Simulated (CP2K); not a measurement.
# SVWN5/aug-cc-pVDZ run of C2H2F2 (vinylidene fluoride)

What is the vertical ionisation energy of C2H2F2 (vinylidene fluoride) at SVWN5/aug-cc-pVDZ? 

The calculation is run with CP2K 2026.2.

1 further run of the same task is left out (set aside as unsound or not needed).

**Experimental background.**

NIST CCCBDB quotes, for the gas: dipole moment 1.38 D.

How close the calculation comes is told below.

## Step 1: The molecule

C2H2F2: 6 atoms, total charge 0, spin state singlet. As SMILES, `C=C(F)F`. The shape is that of a PBE0-D4/def2-TZVP optimisation.

Bond lengths: C1–C2 1.315 Å, C2–F3 1.313 Å, C2–F4 1.313 Å, C1–H5 1.079 Å, C1–H6 1.079 Å. Angles: C1–C2–F3 125.2°, C1–C2–F4 125.2°, F3–C2–F4 109.6°, C2–C1–H5 119.7°, C2–C1–H6 119.7°, H5–C1–H6 120.6°.

## Step 2: A single-point energy at SVWN5/aug-cc-pVDZ

molecule.xyz

```xyz
6

C     -0.115900     0.471000    -0.544400
C      0.105000    -0.394600     0.420100
F     -0.454900    -0.363600     1.607600
F      0.919200    -1.422100     0.343000
H      0.394200     0.360600    -1.488400
H     -0.805600     1.284800    -0.384200
```

calc.inp

```
&GLOBAL
  PROJECT calc
  RUN_TYPE ENERGY
  PRINT_LEVEL MEDIUM
&END
&FORCE_EVAL
  METHOD Quickstep
  &DFT
    BASIS_SET_FILE_NAME ./aug_cc_pvdz.basis
    POTENTIAL_FILE_NAME POTENTIAL
    &QS
      METHOD GAPW
      EPS_DEFAULT 1.0E-10
    &END
    &MGRID
      CUTOFF 280
      REL_CUTOFF 50
      NGRIDS 4
    &END
    &POISSON
      PERIODIC NONE
      POISSON_SOLVER MULTIPOLE
    &END
    &SCF
      SCF_GUESS ATOMIC
      EPS_SCF 1.0E-07
      MAX_SCF 80
      ADDED_MOS 10
      &DIAGONALIZATION
        ALGORITHM STANDARD
      &END
      &MIXING
        METHOD DIRECT_P_MIXING
        ALPHA 0.4
      &END
    &END
    &XC
      &XC_FUNCTIONAL
        &LDA_X
        &END
        &LDA_C_VWN
        &END
      &END
    &END
    &PRINT
      &MOMENTS
        PERIODIC F
        REFERENCE COM
        MAX_MOMENT 1
      &END
      &MO ON
        ENERGIES T
        OCCUPATION_NUMBERS T
        NDIGITS 6
        &EACH
          QS_SCF 0
        &END
        ADD_LAST NUMERIC
      &END
      &LOWDIN ON
      &END
      &HIRSHFELD OFF
      &END
    &END
  &END
  &SUBSYS
    &CELL
      ABC 10.3 11.3 11.7
      PERIODIC NONE
    &END
    &TOPOLOGY
      COORD_FILE_NAME molecule.xyz
      COORD_FILE_FORMAT XYZ
      &CENTER_COORDINATES
      &END
    &END
    &KIND C
      BASIS_SET aug-cc-pVDZ
      POTENTIAL ALL
      LEBEDEV_GRID 194
      RADIAL_GRID 100
    &END
    &KIND F
      BASIS_SET aug-cc-pVDZ
      POTENTIAL ALL
      LEBEDEV_GRID 194
      RADIAL_GRID 100
    &END
    &KIND H
      BASIS_SET aug-cc-pVDZ
      POTENTIAL ALL
      LEBEDEV_GRID 194
      RADIAL_GRID 100
    &END
  &END
&END
```

On the command line:

```
$ OMP_NUM_THREADS=1 cp2k.psmp -i calc.inp -o calc.out
```

The log of the run:

```text
CP2K| version string:                                       CP2K version 2026.2
[...]
 GLOBAL| Method name                                                        CP2K
[...]
 GLOBAL| Run type                                                         ENERGY
[...]
 DFT| Spin restricted Kohn-Sham (RKS) calculation                            RKS
 DFT| Multiplicity                                                             1
[...]
 DFT| Charge                                                                   0
[...]
 FUNCTIONAL| LDA_X:
[...]
 FUNCTIONAL| LDA_C_VWN:
[...]
 QS| Method:                                                                GAPW
[...]
 QS| Density cutoff [a.u.]:                                                140.0
[...]
 QS| Relative density cutoff [a.u.]:                                        25.0
[...]
                             - Atoms:                                          6
[...]
                             - Spherical basis functions:                    110
[...]
 Number of electrons:                                                         32
[...]
     1 P_Mix/Diag. 0.40E+00    0.7     0.91546347      -275.7672538925 -2.76E+02
[...]
    17 DIIS/Diag.  0.52E-07    0.8     0.00000002      -275.1234284609 -1.14E-13
  *** SCF run converged in    17 steps ***
[...]
  Overlap energy of the core charge distribution:               0.00000931008690
  Self energy of the core charge distribution:               -270.17322052543756
  Core Hamiltonian energy:                                    -23.25730790516086
  Hartree energy:                                              64.39880076046749
  Exchange-correlation energy:                                -11.04278968851578
[...]
                     Mulliken Population Analysis
 #  Atom  Element  Kind  Atomic population                           Net charge
       1     C        1          5.527880                              0.472120
       2     C        1          5.052463                              0.947537
       3     F        2          9.300798                             -0.300798
       4     F        2          9.300713                             -0.300713
       5     H        3          1.409163                             -0.409163
       6     H        3          1.408983                             -0.408983
 # Total charge                             32.000000                  0.000000
[...]
  Dipole moment [Debye]
    X= -0.1937153E+00 Y=  0.7573467E+00 Z= -0.8444696E+00  Total=      1.1507512
 ENERGY| Total FORCE_EVAL ( QS ) energy [hartree]           -275.123428460901096
[...]
```

Run time: 15 s. Hardware: 1 thread of Arm Neoverse V1, shared host; peak memory 0.67 GiB.

## Step 3: The doublet cation

job.inp

```
&GLOBAL
   PROJECT_NAME job
   RUN_TYPE ENERGY
   PRINT_LEVEL MEDIUM
&END GLOBAL

&FORCE_EVAL
   METHOD QS
   &DFT
      BASIS_SET_FILE_NAME ./aug_cc_pvdz.basis
      POTENTIAL_FILE_NAME POTENTIAL
      CHARGE 1
      MULTIPLICITY 2
      UKS T
      ! Quickstep
      &QS
         METHOD GAPW
         EPS_DEFAULT 1.0E-10
      &END QS
      &MGRID
         CUTOFF 280
         REL_CUTOFF 50
         NGRIDS 4
      &END MGRID
      &POISSON
         PERIODIC NONE
         POISSON_SOLVER MULTIPOLE
      &END POISSON
      &SCF
         SCF_GUESS ATOMIC
         EPS_SCF 1.0E-06
         MAX_SCF 50
         &OT
            MINIMIZER CG
            PRECONDITIONER FULL_ALL
         &END OT
         &OUTER_SCF
            EPS_SCF 1.0E-06
            MAX_SCF 10
         &END OUTER_SCF
      &END SCF
      &XC
         &XC_FUNCTIONAL
            &LDA_X
            &END LDA_X
            &LDA_C_VWN
            &END LDA_C_VWN
         &END XC_FUNCTIONAL
      &END XC
      ! extra output
      &PRINT
         &MOMENTS
            PERIODIC F
            REFERENCE COM
            MAX_MOMENT 1
         &END MOMENTS
         &MO_CUBES
            NLUMO 1
            NHOMO -1
            WRITE_CUBE F
         &END MO_CUBES
         &LOWDIN ON
         &END LOWDIN
         &HIRSHFELD OFF
         &END HIRSHFELD
         &MO_MOLDEN ON
            NDIGITS 8
            NLUMO 1
         &END MO_MOLDEN
      &END PRINT
   &END DFT
   ! atoms, cell and kinds
   &SUBSYS
      &CELL
         ABC 10.3 11.3 11.7
         PERIODIC NONE
      &END CELL
      &COORD
         C     -0.115900     0.471000    -0.544400
         C      0.105000    -0.394600     0.420100
         F     -0.454900    -0.363600     1.607600
         F      0.919200    -1.422100     0.343000
         H      0.394200     0.360600    -1.488400
         H     -0.805600     1.284800    -0.384200
      &END COORD
      &TOPOLOGY
         &CENTER_COORDINATES
         &END CENTER_COORDINATES
      &END TOPOLOGY
      &KIND C
         BASIS_SET aug-cc-pVDZ
         POTENTIAL ALL
         LEBEDEV_GRID 194
         RADIAL_GRID 100
      &END KIND
      &KIND F
         BASIS_SET aug-cc-pVDZ
         POTENTIAL ALL
         LEBEDEV_GRID 194
         RADIAL_GRID 100
      &END KIND
      &KIND H
         BASIS_SET aug-cc-pVDZ
         POTENTIAL ALL
         LEBEDEV_GRID 194
         RADIAL_GRID 100
      &END KIND
   &END SUBSYS
&END FORCE_EVAL
```

On the command line:

```
$ OMP_NUM_THREADS=1 cp2k.psmp job.inp > job.out
```

The log of the run:

```text
CP2K| version string:                                       CP2K version 2026.2
[...]
 GLOBAL| Method name                                                        CP2K
[...]
 GLOBAL| Run type                                                         ENERGY
[...]
 DFT| Spin unrestricted (spin-polarized) Kohn-Sham calculation               UKS
 DFT| Multiplicity                                                             2
[...]
 DFT| Charge                                                                   1
[...]
 FUNCTIONAL| LDA_X:
[...]
 FUNCTIONAL| LDA_C_VWN:
[...]
 QS| Method:                                                                GAPW
[...]
 QS| Density cutoff [a.u.]:                                                140.0
[...]
 QS| Relative density cutoff [a.u.]:                                        25.0
[...]
                             - Atoms:                                          6
[...]
                             - Spherical basis functions:                    110
[...]
 Number of electrons:                                                         16
[...]
     1 OT CG       0.15E+00    1.3     0.32130920      -243.5731964939 -2.44E+02
[...]
    10 OT CG       0.36E+00    1.4     0.00000041      -274.7331652567 -1.02E-09
  *** SCF run converged in    10 steps ***
[...]
  Overlap energy of the core charge distribution:               0.00000931008690
  Self energy of the core charge distribution:               -270.17322052543756
  Core Hamiltonian energy:                                    -23.75707793736569
  Hartree energy:                                              65.05005691527425
  Exchange-correlation energy:                                -10.72037012416155
[...]
                     Mulliken Population Analysis
 #  Atom  Element  Kind  Atomic population (alpha,beta) Net charge  Spin moment
       1     C        1         3.060924     2.414564     0.524511     0.646360
       2     C        1         2.514477     2.302208     1.183315     0.212269
       3     F        2         4.626256     4.524940    -0.151195     0.101316
       4     F        2         4.626277     4.524985    -0.151262     0.101292
       5     H        3         0.586069     0.616688    -0.202757    -0.030619
       6     H        3         0.585997     0.616615    -0.202612    -0.030618
 # Total charge and spin       16.000000    15.000000     1.000000     1.000000
[...]
  Dipole moment [Debye]
    X= -0.7394567E+00 Y=  0.2896116E+01 Z= -0.3227413E+01  Total=      4.3989178
[...]
 HOMO - LUMO gap [eV] :    2.947325
 ENERGY| Total FORCE_EVAL ( QS ) energy [hartree]           -274.733165256672123
[...]
```

Run time: 2.4 min. Hardware: 1 thread of Arm Neoverse V1, shared host; peak memory 0.73 GiB.

## Step 4: Summary of results

Level: SVWN5/aug-cc-pVDZ.

| quantity | value |
| --- | --- |
| singlet C2H2F2: total energy | -275.12343 Eh |
| singlet C2H2F2: dipole moment | 1.15 D |
| singlet C2H2F2: HOMO energy | -6.67 eV |
| singlet C2H2F2: LUMO energy | -0.92 eV |
| singlet C2H2F2: HOMO–LUMO gap | 5.75 eV |
| doublet cation: total energy | -274.73317 Eh |
| doublet cation: HOMO energy (highest over α and β) | -15.69 eV |
| doublet cation: LUMO energy (lowest over α and β) | -14.60 eV |
| doublet cation: ⟨S²⟩ | 0.751 |
| vertical ionisation energy (to the doublet cation) | 10.620 eV |

What this shows: The vertical ionisation energy comes to 10.62 eV (1025 kJ/mol). The negative HOMO energy of the first species, 6.67 eV, lies 3.95 eV below that difference. At SVWN5/aug-cc-pVDZ: The measured dipole moment is 1.38 D (NIST CCCBDB); the computed value is 0.23 D (17 %) too low.
